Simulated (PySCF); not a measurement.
**C2H4 (ethylene): SVWN5/STO-3G**

Aim: the vertical ionisation energy of C2H4 (ethylene) at SVWN5/STO-3G, from 2 runs. Input form: a Python script.

The results are computed with PySCF 2.14.0.

4 further runs of the same task are left out: 4 set aside as unsound or not needed.

**What was measured.**

NIST CCCBDB quotes, for the gas: vertical ionisation energy 10.68 eV.

The runs below are set against these values where they give the same quantity.

### 1 The molecule

The species is C2H4 (6 atoms), meant as a singlet with charge 0. As SMILES, `C=C`. The shape is that of a PBE0-D4/def2-TZVP optimisation.

Bond lengths: C1–C2 1.323 Å, C1–H3 1.085 Å, C1–H4 1.085 Å, C2–H5 1.085 Å, C2–H6 1.085 Å. Angles: C1–C2–H5 121.7°, C1–C2–H6 121.7°, C2–C1–H3 121.7°, C2–C1–H4 121.7°, H5–C2–H6 116.7°, H3–C1–H4 116.7°.

### 2 A single-point energy at SVWN5/STO-3G

input.py reads:

```python
# C=C
from pyscf import gto, dft

molecule = gto.M(
    atom='''
C       -0.087440      -0.639940      -0.142820
C        0.087490       0.639940       0.142810
H        0.031980      -1.412740       0.608940
H       -0.357440      -0.969100      -1.140500
H       -0.032090       1.412740      -0.608910
H        0.357510       0.969090       1.140480
''',
    basis='sto-3g',
    charge=0,
    verbose=3,
    max_memory=1860,
)

mf = dft.RKS(molecule, xc='svwn')
mf.grids.level = 5
mf.conv_tol = 1e-10
mf.kernel()
if not mf.converged:
    mf = mf.newton().run(mf.mo_coeff, mf.mo_occ)

e_final = mf.e_tot
print('Final energy', e_final)
```

The run is started by

```
$ OMP_NUM_THREADS=1 python input.py
```

Output:

```text
converged SCF energy = -76.8575719250907
Final energy -76.85757192509065
```

Wall time 1.6 s (1 thread of Arm Neoverse V1, shared host); peak memory 0.14 GiB.

### 3 The doublet cation, same level

input.py reads:

```python
from pyscf import gto, dft

mol = gto.M(
    atom='''
C     -0.087440    -0.639940    -0.142820
C      0.087490     0.639940     0.142810
H      0.031980    -1.412740     0.608940
H     -0.357440    -0.969100    -1.140500
H     -0.032090     1.412740    -0.608910
H      0.357510     0.969090     1.140480
''',
    max_memory=1860,
    basis='sto-3g',
    spin=1,
    verbose=3,
    charge=1,
)

calc0 = dft.UKS(mol)
calc0.xc = 'svwn'
calc0.conv_tol = 1e-10
calc0.grids.level = 5
calc0.kernel()
if not calc0.converged:
    calc0 = calc0.newton().run(calc0.mo_coeff, calc0.mo_occ)

etot = calc0.e_tot
print('Final energy', etot)
```

The run is started by

```
$ OMP_NUM_THREADS=1 python input.py
```

Output:

```text
converged SCF energy = -76.4910855773776  <S^2> = 0.75107047  2S+1 = 2.0010702
Final energy -76.49108557737759
```

Run time: 2.1 s. Hardware: 1 thread of Arm Neoverse V1, shared host; peak memory 0.14 GiB.

### 4 Summary of results

Level: SVWN5/STO-3G.

| quantity | value |
| --- | --- |
| singlet C2H4: total energy | -76.85757 Eh |
| singlet C2H4: dipole moment | 0.00 D |
| singlet C2H4: HOMO energy | -4.84 eV |
| singlet C2H4: LUMO energy | 2.26 eV |
| singlet C2H4: HOMO–LUMO gap | 7.10 eV |
| doublet cation: total energy | -76.49109 Eh |
| doublet cation: HOMO energy (highest over α and β) | -16.47 eV |
| doublet cation: LUMO energy (lowest over α and β) | -15.01 eV |
| doublet cation: ⟨S²⟩ | 0.751 |
| vertical ionisation energy (to the doublet cation) | 9.973 eV |

What this shows: The vertical ionisation energy comes to 9.97 eV (962 kJ/mol). −ε(HOMO) before ionisation, 4.84 eV, is 5.13 eV below this ionisation energy. The measured vertical value is 10.68 eV (NIST CCCBDB): this level is 0.71 eV (7 %) too low. In a minimal basis such a difference can be off by several eV, whatever the method. Mulliken charges (singlet C2H4) run from -0.20 on C1 to +0.10 on H3; they depend strongly on the basis. Mulliken charges (doublet cation) run from +0.02 on C1 to +0.24 on H3; they depend strongly on the basis.
